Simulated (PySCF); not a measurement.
# QCISD(T)/SBKJC (core potential) run of H2S (hydrogen sulfide)

What is the energy change on altering one bond length of H2S (hydrogen sulfide) at QCISD(T)/SBKJC (core potential)? The job is set up through a Python script.

The calculation is run with PySCF 2.14.0.

8 further runs of the same task are left out: 8 set aside as unsound or not needed.

**Experimental background.**

For the gas, Raman spectroscopy puts the symmetric stretch ν₁ at 2602 cm⁻¹ at room temperature, in a natural fluid inclusion that also holds CH₄, CO₂ and N₂ [3]. Infrared absorption of H₂S diluted in SF₆ has its characteristic peak at 2625 cm⁻¹ [2]. The first is assigned to ν₁ but lies roughly 10 cm⁻¹ below the value of the isolated molecule, as expected for a dense gas mixture. The second is a maximum within the rotational structure, not a band origin, and does not separate the symmetric from the antisymmetric stretch.

In ice at 10 K, H₂S formed from SO₂ and H atoms absorbs at 2559 cm⁻¹ [1]. A small band at 1860 cm⁻¹ in the deuterium experiment is assigned to the D–S stretch of solid D₂S [1]. Both belong to molecules with neighbours, which lower the stretching frequency, so the gas values suit a free-molecule calculation better. Harmonic S–H frequencies should be expected roughly 4% above the measured fundamentals.

Photofragment excitation of jet-cooled H₂S in argon gives a single rovibronic line, 0₀₀–1₁₀ (upper–lower), at 71877.7 cm⁻¹, and a feature dominated by 1₁₀–0₀₀ at 71916.5 cm⁻¹ [4]. The rotationless band origin lies between them. These lines test energy differences between specific levels, not a vertical excitation energy.

Sources

[1] "Chemical pathways of SO2 with hydrogen atoms on interstellar ice analogues" (2024, arXiv:2411.09129)
[2] "Electrochemical and Infrared Absorption Spectroscopy Detection of SF6 Decomposition Products" (2017, doi:10.3390/s17112627)
[3] "Phase transitions in natural C-O-H-N-S fluid inclusions - implications for gas mixtures and the behavior of solid H2S at low temperatures" (2021, doi:10.1038/s41467-021-27269-6)
[4] "Rotational and nuclear-spin level dependent photodissociation dynamics of H2S" (2021, doi:10.1038/s41467-021-24782-6)

This is context; the session makes no direct comparison.

### Step 1. Starting point

The species is H2S (3 atoms), meant as a singlet with charge 0. SMILES: `S`. The coordinates come from a PBE0-D4/def2-TZVP relaxation.

Bond lengths: S1–H2 1.341 Å, S1–H3 1.341 Å. Angles: H2–S1–H3 92.3°.

### Step 2. A single-point energy at QCISD(T)/SBKJC (core potential)

calc.py reads:

```python
from pyscf import gto, cc

molecule = gto.M(
    atom='S 0.495500 -0.280600 0.243900; H 0.097900 0.997700 0.162400; H -0.593400 -0.717100 -0.406300',
    ecp={'S': 'sbkjc'},
    basis='sbkjc',
    verbose=4,
    max_memory=1860,
    spin=0,
)

myscf = molecule.RHF()
myscf.conv_tol = 1e-10
myscf.kernel()
if not myscf.converged:
    myscf = myscf.newton().run(myscf.mo_coeff, myscf.mo_occ)

mycc = cc.QCISD(myscf)
mycc.kernel()
e_t = mycc.qcisd_t()
etot = mycc.e_tot + e_t
print(f'total energy: {etot:.8f} hartree')
```

Command:

```sh
$ OMP_NUM_THREADS=1 python calc.py
```

Output:

```text
PySCF version 2.14.0

[INPUT] num. atoms = 3
[INPUT] num. electrons = 8
[INPUT] charge = 0
[INPUT] spin (= nelec alpha-beta = 2S) = 0
[INPUT] symmetry False subgroup None
[INPUT] Mole.unit = angstrom
[INPUT] Symbol           X                Y                Z      unit          X                Y                Z       unit  Magmom
[INPUT]  1 S      0.495500000000  -0.280600000000   0.243900000000 AA    0.936359294722  -0.530257150553   0.460904201781 Bohr   0.0
[INPUT]  2 H      0.097900000000   0.997700000000   0.162400000000 AA    0.185004187595   1.885379754479   0.306891522629 Bohr   0.0
[INPUT]  3 H     -0.593400000000  -0.717100000000  -0.406300000000 AA   -1.121363482317  -1.355122603926  -0.767795724411 Bohr   0.0

nuclear repulsion = 5.00813181249824
number of shells = 8
number of NR pGTOs = 22
number of NR cGTOs = 12
basis = sbkjc
ecp = {'S': 'sbkjc'}

******** <class 'pyscf.scf.hf.RHF'> ********
method = RHF
initial guess = minao
damping factor = 0
level_shift factor = 0
DIIS = <class 'pyscf.scf.diis.CDIIS'>
diis_start_cycle = 1
diis_space = 8
diis_damp = 0
SCF conv_tol = 1e-10
SCF conv_tol_grad = None
SCF max_cycles = 50
direct_scf = True
direct_scf_tol = 1e-13
Set gradient conv threshold to 1e-05
Initial guess from minao.
init E= -10.3565667579689
  HOMO = -0.170438608364092  LUMO = 0.195603105898638  gap/eV = 9.96050
cycle= 1 E= -11.0407624699901  delta_E= -0.684  |g|= 0.136  |ddm|= 2.07
  HOMO = -0.40131928149613  LUMO = 0.165061624420431  gap/eV = 15.41201
cycle= 2 E= -11.0503709720068  delta_E= -0.00961  |g|= 0.0216  |ddm|= 0.252
  HOMO = -0.386582825485549  LUMO = 0.180422665738278  gap/eV = 15.42901
cycle= 3 E= -11.0506581756798  delta_E= -0.000287  |g|= 0.00454  |ddm|= 0.0523
  HOMO = -0.389610345189481  LUMO = 0.179581840132789  gap/eV = 15.48851
cycle= 4 E= -11.0506715845179  delta_E= -1.34e-05  |g|= 0.00127  |ddm|= 0.0108
  HOMO = -0.389366326589026  LUMO = 0.179881710567972  gap/eV = 15.49003
cycle= 5 E= -11.0506729020951  delta_E= -1.32e-06  |g|= 0.000138  |ddm|= 0.0039
  HOMO = -0.389387341031941  LUMO = 0.179889780391175  gap/eV = 15.49082
cycle= 6 E= -11.0506729176342  delta_E= -1.55e-08  |g|= 1.3e-05  |ddm|= 0.00058
  HOMO = -0.3893858570614  LUMO = 0.179888579220844  gap/eV = 15.49075
cycle= 7 E= -11.0506729177524  delta_E= -1.18e-10  |g|= 9.85e-07  |ddm|= 4.89e-05
  HOMO = -0.389385857633322  LUMO = 0.179888758121045  gap/eV = 15.49075
cycle= 8 E= -11.0506729177533  delta_E= -8.63e-13  |g|= 2.05e-07  |ddm|= 4.36e-06
  HOMO = -0.389385859090679  LUMO = 0.179888698014673  gap/eV = 15.49075
Extra cycle  E= -11.0506729177533  delta_E= -1.78e-14  |g|= 6.25e-08  |ddm|= 4.51e-07
converged SCF energy = -11.0506729177533

******** <class 'pyscf.cc.qcisd.QCISD'> ********
QCISD nocc = 4, nmo = 12
max_cycle = 50
direct = 0
conv_tol = 1e-07
conv_tol_normt = 1e-05
diis_space = 6
diis_start_cycle = 0
diis_start_energy_diff = 1e+09
Init t2, MP2 energy = -11.0997961279126  E_corr(MP2) -0.0491232101592971
Init E_corr(QCISD) = -0.0491232101592993
cycle = 1  E_corr(QCISD) = -0.0590788197598723  dE = -0.0099556096  norm(t1,t2) = 0.03271
cycle = 2  E_corr(QCISD) = -0.0620315363043542  dE = -0.00295271654  norm(t1,t2) = 0.0118965
cycle = 3  E_corr(QCISD) = -0.0636878858606209  dE = -0.00165634956  norm(t1,t2) = 0.0048882
cycle = 4  E_corr(QCISD) = -0.0636924015533506  dE = -4.51569273e-06  norm(t1,t2) = 0.000717101
cycle = 5  E_corr(QCISD) = -0.0636938925271333  dE = -1.49097378e-06  norm(t1,t2) = 0.000138058
cycle = 6  E_corr(QCISD) = -0.0636934937926565  dE = 3.98734477e-07  norm(t1,t2) = 1.78252e-05
cycle = 7  E_corr(QCISD) = -0.063693372046966  dE = 1.21745691e-07  norm(t1,t2) = 4.47442e-06
cycle = 8  E_corr(QCISD) = -0.0636934046641373  dE = -3.26171713e-08  norm(t1,t2) = 9.22972e-07
QCISD converged
E(QCISD) = -11.11436632241742  E_corr = -0.06369340466413728
QCISD(T) correction = -0.000434286651523452
total energy: -11.11480061 hartree
```

It took 1 s on 1 thread of Arm Neoverse V1, shared host; peak memory 0.12 GiB.

### Step 3. The distorted shape

job.py reads:

```python
from pyscf import gto, cc

system = gto.Mole()
system.atom = '''
S    1.039950  -0.062350   0.569000
H    0.642350   1.215950   0.487500
H   -0.593400  -0.717100  -0.406300
'''
system.basis = 'sbkjc'
system.verbose = 3
system.ecp = {'S': 'sbkjc'}
system.max_memory = 1860
system.build()

myscf = system.RHF()
myscf.conv_tol = 1e-10
myscf.kernel()
if not myscf.converged:
    myscf = myscf.newton().run(myscf.mo_coeff, myscf.mo_occ)

mycc = cc.QCISD(myscf)
mycc.kernel()
e_t = mycc.qcisd_t()
etot = mycc.e_tot + e_t
print('E = %.10f Eh' % etot)
```

Command:

```sh
$ OMP_NUM_THREADS=1 python job.py
```

Output:

```text
converged SCF energy = -10.9696245790343
E(QCISD) = -11.06032986169729  E_corr = -0.09070528266297204
QCISD(T) correction = -0.00082903149225446
E = -11.0611588932 Eh
```

Wall time 0.78 s (1 thread of Arm Neoverse V1, shared host); peak memory 0.12 GiB.

### Step 4. Summary of results

Level: QCISD(T)/SBKJC (core potential).

| quantity | value |
| --- | --- |
| first shape: total energy | -11.11480 Eh |
| first shape: dipole moment (Hartree–Fock density) | 2.06 D |
| first shape: HOMO energy (Hartree–Fock orbitals) | -10.60 eV |
| first shape: LUMO energy (Hartree–Fock orbitals) | 4.90 eV |
| first shape: HOMO–LUMO gap (Hartree–Fock orbitals) | 15.49 eV |
| first shape: correlation energy | -64.1 mEh |
| first shape: (T) correction | -0.43 mEh |
| first shape: T1 diagnostic | 0.007 |
| distorted shape: total energy | -11.06116 Eh |
| distorted shape: dipole moment (Hartree–Fock density) | 1.83 D |
| distorted shape: HOMO energy (Hartree–Fock orbitals) | -10.65 eV |
| distorted shape: LUMO energy (Hartree–Fock orbitals) | 0.53 eV |
| distorted shape: HOMO–LUMO gap (Hartree–Fock orbitals) | 11.18 eV |
| distorted shape: correlation energy | -91.5 mEh |
| distorted shape: (T) correction | -0.83 mEh |
| distorted shape: T1 diagnostic | 0.014 |
| energy change with the S1–H3 bond stretched from 1.341 to 2.012 Å | 1.460 eV |

What this shows: With the S1–H3 bond stretched from 1.341 to 2.012 Å the energy rises by 1.46 eV (34 kcal/mol). The first shape isn't relaxed at this level, so the change isn't measured from a minimum. The triples (first shape) make up 0.7 % of the correlation energy. The triples (distorted shape) make up 0.9 % of the correlation energy.
